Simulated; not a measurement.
# Computed properties of Ge

Ge:
```cif
data_Ge8
_chemical_formula_sum 'Ge8'
_space_group_name_H-M_alt 'Fd-3m :1'
_space_group_IT_number 227
_space_group_name_Hall 'F 4d 2 3 -1d'
_cell_length_a 5.62139
_cell_length_b 5.62139
_cell_length_c 5.62139
_cell_angle_alpha 90.000
_cell_angle_beta 90.000
_cell_angle_gamma 90.000
loop_
_atom_site_label
_atom_site_type_symbol
_atom_site_symmetry_multiplicity
_atom_site_Wyckoff_symbol
_atom_site_fract_x
_atom_site_fract_y
_atom_site_fract_z
_atom_site_occupancy
Ge1 Ge 8 b 0.50000 0.50000 0.50000 1
```
(The calculation used a cell of 2 atoms; values per cell refer to that cell.)

Space group Fd-3m (No. 227), diamond; conventional cell a = 5.621 Å, b = 5.621 Å, c = 5.621 Å, α = 90.00°, β = 90.00°, γ = 90.00°.

Method: DFT-LDA with PAW potentials. Structure relaxed to zero pressure with the same functional. Other levels are named where they apply.

Cell and energy:

```yaml
volume_per_atom: 22.20 Å³
density: 5.43 g/cm³
```

Electronic structure:

```yaml
electronic_character: no gap, with almost no states at the Fermi level (zero-gap or semimetallic)
Density of states at the Fermi level: 0.00 states/eV per atom (mean over ±0.08 eV)
```

Mechanics:

```yaml
Bulk modulus (Birch–Murnaghan fit): 71.7 GPa
Pressure derivative B′: 4.9
Elastic constants (relaxed ions, GPa): C11 = 121, C12 = 47.1, C44 = 61.6
mechanical_stability: stable (all eigenvalues of C positive)
hill_bulk_and_shear_moduli: 71.8 and 50.2 GPa
Young's modulus: 122 GPa
Poisson's ratio: 0.22
debye_temperature_from_the_elastic_constants: 356 K
```

Phonons:

```yaml
highest_zone_centre_frequency: 35.7 meV
zone_centre_stability: no imaginary mode at Γ
```

Measured values beside these (the calculation is for a static lattice, so differences also hold thermal and zero-point effects unless the basis says static lattice):

| quantity | measured | LDA | basis and source |
|---|---|---|---|
| gap (eV) | 0.79 | 0.00 (no spin–orbit coupling) | static lattice; measured zero-point renormalisation of 52 meV added back; as given in Anna Miglio, Véronique Brousseau-Couture, Emile Godbout et al., npj Computational Materials (2020), arXiv:2011.12765 |
| a (Å) | 5.644 | 5.621 | static lattice; 0 K; static lattice: zero-point anharmonic expansion removed; as given in Daniel Mejia-Rodriguez, S. B. Trickey, Physical review. B. (2018), arXiv:1807.09216 |
| B₀ (GPa) | 77.3 | 71.7 | static lattice; 0 K; low-temperature value with the zero-point effect removed; as given in arXiv:2110.11888 |
| K_Hill (GPa) | 75.8 | 71.8 | temperature not stated; as given in Cormac Toher, Corey Oses, Jose J. Plata et al., Physical Review Materials (2017), arXiv:1611.05714 |
| G_Hill (GPa) | 55.3 | 50.2 | temperature not stated; as given in Cormac Toher, Corey Oses, Jose J. Plata et al., Physical Review Materials (2017), arXiv:1611.05714 |
| C11 (GPa) | 131 | 121 | 0 K or low temperature; as given in arXiv:2110.11888 |
| C12 (GPa) | 49.0 | 47.1 | 0 K or low temperature; as given in arXiv:2110.11888 |
| C44 (GPa) | 68.0 | 61.6 | 0 K or low temperature; as given in arXiv:2110.11888 |

The LDA relaxation kept the symmetry of its start. As this level gives no gap, shear constants depend on the k-mesh and smearing (Fermi–Dirac, 0.1 eV here). As this level gives no gap, phonon frequencies hold no LO–TO term and depend on the k-mesh and smearing (Fermi–Dirac, 0.1 eV here). Spin–orbit coupling is left out wherever it is not named.

Potentials: the earlier of the program's two PAW sets. The files were generated under PBE; for other functionals the program regenerates the frozen cores, and for LDA and PBEsol the local potential too.
